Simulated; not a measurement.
# SO2 (sulfur dioxide) at 6 levels

Aim: a comparison of 6 runs (HF/STO-3G, B3LYP/STO-3G, SVWN5/STO-3G, MP2/STO-3G, CCSD(T)/STO-3G, FCI/STO-3G) of SO2 (sulfur dioxide). 

Program for the calculation: unnamed code.

57 further runs of the same task are left out: 19 that didn't finish, 38 set aside as unsound or not needed.

**Experimental background.**

In its ground state SO$_2$ is a bent molecule with two equivalent, short S–O bonds of multiple-bond character, whose motions are a symmetric stretch $\nu_1$, a bend $\nu_2$ and an antisymmetric stretch $\nu_3$.

For the ground state, FTIR absorption of 1000 µL/L SO$_2$ in SF$_6$ at about atmospheric pressure has its characteristic peak at $1360$ cm$^{-1}$ [2]. The source calls this the symmetrical stretch [2], but the position is that of $\nu_3$; $\nu_1$ lies well below it. The monomer in its stable site in solid argon at 10 K has $\nu_3$ at $1355.0$ cm$^{-1}$ [3], and the small difference may come from the matrix.

Most of the values here are for the excited $\tilde{C}\,^1B_2$ state. Its 0–0 origin, from rotationally resolved UV spectra of earlier work, is $42573.450 \pm 0.004$ cm$^{-1}$ (uncertainties for this state are $2\sigma$) [1]. This origin includes the change in zero-point energy, which puts it roughly 700 cm$^{-1}$ below the difference between the potential minima. The same earlier work gives $\nu_2 = 377.483 \pm 0.004$ cm$^{-1}$, and a Coriolis-deperturbed fit based on earlier data gives $\nu_1 = 960.047 \pm 0.019$ cm$^{-1}$ [1].

IR-UV double resonance fluorescence in a supersonic jet places the $\nu_3$ fundamental at $212.576 \pm 0.006$ cm$^{-1}$ and the deperturbed levels $(0,0,3)$ and $(0,0,5)$ at $890.943 \pm 0.011$ and $1595.795 \pm 0.013$ cm$^{-1}$ [1]. The step from one to three quanta is thus 678 cm$^{-1}$, more than three times the fundamental, so no harmonic ladder describes this mode. Combination levels include $(0,1,1)$ at $582.196 \pm 0.010$ cm$^{-1}$, also deperturbed, and $(1,0,1)$ at $1261.311 \pm 0.007$ cm$^{-1}$ [1].

The effective rotational constants of the $\tilde{C}$ zero-point level, again from earlier work, are $A = 1.15050 \pm 0.00009$, $B = 0.34751 \pm 0.00005$ and $C = 0.26537 \pm 0.00004$ cm$^{-1}$ [1]. With one quantum of $\nu_3$ they become $1.1474 \pm 0.0016$, $0.3444 \pm 0.0005$ and $0.2614 \pm 0.0004$ cm$^{-1}$ [1].

In the absorption band between 190 and 220 nm, trace SO$_2$ in SF$_6$ has a peak at $205.79$ nm, located from the common zero of first-derivative spectra taken with an excimer lamp [4]. It is a single vibronic feature and not a vertical excitation energy.

Double ionisation of an effusive jet by $40.81$ eV photons, followed by electron and ion coincidences, yields O$_2^+$ + S$^+$ with an onset at about $35.3$ eV and peak intensity at about $36.2$ eV [5]. The channel arises from dication states in the region of $^3B_1$, $^1B_1$ and $^1B_2$, and its onset is well above the thermodynamic threshold for ground-state products [5].

Sources

[1] "Observation of b$_2$ symmetry vibrational levels of the SO$_2$ $\tilde{\mbox{C}}$ $^1$B$_2$ state: Vibrational level staggering, Coriolis interactions, and rotation-vibration constants" (2016, arXiv:1604.06817)
[2] "Electrochemical and Infrared Absorption Spectroscopy Detection of SF6 Decomposition Products" (2017, doi:10.3390/s17112627)
[3] "Structure and IR Spectroscopic Properties of HNCO Complexes with SO2 Isolated in Solid Argon" (2021, doi:10.3390/molecules26216441)
[4] "Application of Excimer Lamp in Quantitative Detection of SF6 Decomposition Component SO2" (2021, doi:10.3390/s21248165)
[5] "Abiotic molecular oxygen production -- ionic pathway from sulphur dioxide" (2021, arXiv:2108.12672)

The runs below aren't set against these values.

**1. The molecule**

The species is SO2 (3 atoms), meant as a singlet with charge 0. As SMILES, `O=S=O`. The O3–S2 distance was set to 2.147 Å, away from the relaxed value.

Bond lengths: O1–S2 1.431 Å. A long bond or contact: S2–O3 2.147 Å.

**2. A single-point energy at HF/STO-3G (run 1)**

Input file in.yaml:

```yaml
basis:
  gaussian: {orbitals: STO-3G}
crystal:
  periodic: [false, false, false]
  atoms:
    - symbol: O
      position_ang: [-1.192110, 1.326229, -0.502475]
    - symbol: S
      position_ang: [0.051830, 1.037709, 0.143825]
    - symbol: O
      position_ang: [0.704900, -1.003280, 0.272720]
hamiltonian: {xc: hf}
accuracy: high
```

The run is started by

```bash
$ dft run in.yaml --threads 1 --pin off --max-ram 3480MiB --events-out events.jsonl --progress --plain --runs-dir runs
```

What it wrote:

```text
Warning: RAYON_NUM_THREADS=1 ignored (pool sized by the plan → 1); use --threads N
Functional definition: HF
  name "HF"
  exchange = exact_x
  correlation = 0
325 factors; integrals over basis functions are off by at most 3.7e-8 eV
mean field evaluation 1: about -14687.4300 eV, gradient 4.9e1 eV
mean field evaluation 2: about -14687.4957 eV, gradient 4.9e1 eV
mean field evaluation 4: about -14697.4730 eV, gradient 5.5e1 eV
mean field evaluation 8: about -14709.6215 eV, gradient 1.3e0 eV
mean field evaluation 16: about -14709.6084 eV, gradient 1.9e-8 eV
mean field evaluation 32: about -14708.5993 eV, gradient 1.1e0 eV
mean field evaluation 64: about -14709.1911 eV, gradient 5.3e0 eV
mean field evaluation 96: about -14667.9578 eV, gradient 5.6e1 eV
mean field evaluation 128: about -14688.7037 eV, gradient 3.6e1 eV
mean field evaluation 160: about -14708.6308 eV, gradient 9.8e-2 eV
mean field -14709.60842277 eV, -540.5681390060 hartree, gradient 2.2e-8 eV, S^2 0.000000; 3 other end points of the search recorded, 0 dependent functions left out
reference -14709.60842277 eV, -540.5681390060 hartree; 16, 16 occupied and 3, 3 virtual orbitals, 325 factors
Total energy: -14709.60842277 eV, -540.5681390060 hartree
```

Wall time 0.2 s (1 thread of Arm Neoverse V1, shared host).

**3. The energy at B3LYP/STO-3G (run 2)**

Input file run.yaml:

```yaml
crystal:
  periodic: [false, false, false]
  atoms:
    - {symbol: O, position_ang: [-1.192110, 1.326229, -0.502475]}
    - {symbol: S, position_ang: [0.051830, 1.037709, 0.143825]}
    - {symbol: O, position_ang: [0.704900, -1.003280, 0.272720]}
basis:
  gaussian:
    orbitals: STO-3G
hamiltonian:
  xc: {name: B3LYP}
accuracy: high
```

The run is started by

```bash
$ dft run run.yaml --threads 1 --pin off --max-ram 3480MiB --events-out events.jsonl --progress --plain --runs-dir runs
```

What it wrote:

```text
Warning: RAYON_NUM_THREADS=1 ignored (pool sized by the plan → 1); use --threads N
Functional definition: B3LYP
  name "B3LYP"
  parameter a0 = 0.2
  parameter ax = 0.72
  parameter ac = 0.81
  exchange = (1 - a0 - ax)*slater_x + ax*b88_x + a0*exact_x
  correlation = (1 - ac)*vwn_rpa_c + ac*lyp_c
325 factors; integrals over basis functions are off by at most 3.7e-8 eV
mean field evaluation 1: about -14722.9547 eV, gradient 5.7e1 eV
mean field evaluation 2: about -14527.6049 eV, gradient 5.8e1 eV
mean field evaluation 4: about -14649.7195 eV, gradient 1.3e2 eV
mean field evaluation 8: about -14744.8178 eV, gradient 5.3e-3 eV
mean field evaluation 16: about -14739.8479 eV, gradient 3.8e1 eV
mean field -14744.81719708 eV, -541.8620375968 hartree, gradient 1.6e-8 eV, S^2 0.000000; 1 other end points of the search recorded, 0 dependent functions left out
reference -14744.81721595 eV, -541.8620382902 hartree; 16, 16 occupied and 3, 3 virtual orbitals, 325 factors
Total energy: -14744.81721595 eV, -541.8620382902 hartree
```

Wall time 1 s (1 thread of Arm Neoverse V1, shared host).

Runs 3 to 5 aren't shown in full; the table further down has their settings and results.

**4. The energy at FCI/STO-3G (run 6)**

Input file in.yaml:

```yaml
crystal:
  periodic: [false, false, false]
  atoms:
    - {symbol: O, position_ang: [-1.192110, 1.326229, -0.502475]}
    - {symbol: S, position_ang: [0.051830, 1.037709, 0.143825]}
    - {symbol: O, position_ang: [0.704900, -1.003280, 0.272720]}
basis:
  gaussian:
    orbitals: STO-3G
correlation:
  method: fci
  frozen_orbitals: {O: 1, S: 5}
accuracy: high
```

The run is started by

```bash
$ dft run in.yaml --threads 1 --pin off --max-ram 3480MiB --events-out events.jsonl --progress --plain --runs-dir runs
```

What it wrote, cut to the lines that bear on the results:

```text
Warning: RAYON_NUM_THREADS=1 ignored (pool sized by the plan → 1); use --threads N
Functional definition: HF
  name "HF"
[...]
325 factors; integrals over basis functions are off by at most 3.7e-8 eV
[...]
mean field -14709.60842277 eV, -540.5681390060 hartree, gradient 2.2e-8 eV, S^2 0.000000; 11 other end points of the search recorded, 0 dependent functions left out; unrestricted orbitals would lower it
determinant -14709.60842277 eV, -540.5681390060 hartree, with singles and doubles -14713.37004722 eV, -540.7063761549 hartree
determinant -14708.61086906 eV, -540.5314795833 hartree, with singles and doubles -14712.45929833 eV, -540.6729067506 hartree
determinant -14708.14854671 eV, -540.5144895505 hartree, with singles and doubles -14711.46711617 eV, -540.6364447288 hartree
unrestricted determinant -14712.70430040 eV, -540.6819104105 hartree, S^2 1.7265
7 core orbitals not correlated: weight in the atoms' cores, before any rotation towards them, 1.000 or more for the frozen orbitals, at most 0.000 for the correlated occupied ones
reference -14709.60842277 eV, -540.5681390060 hartree; 9, 9 occupied and 3, 3 virtual orbitals, 325 factors
state -14716.86685183 eV, -540.8348813541 hartree
Total energy: -14716.86685183 eV, -540.8348813541 hartree
```

It took 0.93 s on 1 thread of Arm Neoverse V1, shared host.

**5. All runs side by side**

| run | level | frozen core orbitals | energy (Eh) | wall time |
| --- | --- | --- | --- | --- |
| 1 | HF/STO-3G | – | -540.568139 | 0.2 s |
| 2 | B3LYP/STO-3G | – | -541.862038 | 1 s |
| 3 | SVWN5/STO-3G | – | -539.425003 | 1.4 s |
| 4 | MP2/STO-3G | 7 | -540.684026 | 0.5 s |
| 5 | CCSD(T)/STO-3G | 7 | -540.708454 | 0.6 s |
| 6 | FCI/STO-3G | 7 | -540.834881 | 0.93 s |

**6. What came out**

```
                                          quantity          value
                               run 6: total energy  -540.83488 Eh
run 6: correlation energy (7 core orbitals frozen)     -266.7 mEh
```

What this shows: Against full CI in this basis: HF +266.7 mEh; MP2 +150.9 mEh; CCSD(T) +126.4 mEh. Totals of different functionals can't be ranked against each other. In run 5 the T1 diagnostic is large, so a single reference may not serve. In runs 4, 5 the log says that unrestricted orbitals would lower the reference, so the values rest on an unstable closed-shell determinant (other closed-shell runs at this shape may share the fault). In runs 1, 2, 3, 4, 5, 6 the basis is minimal, so the values are rough. All runs together took 4.6 s, the longest 1.4 s.
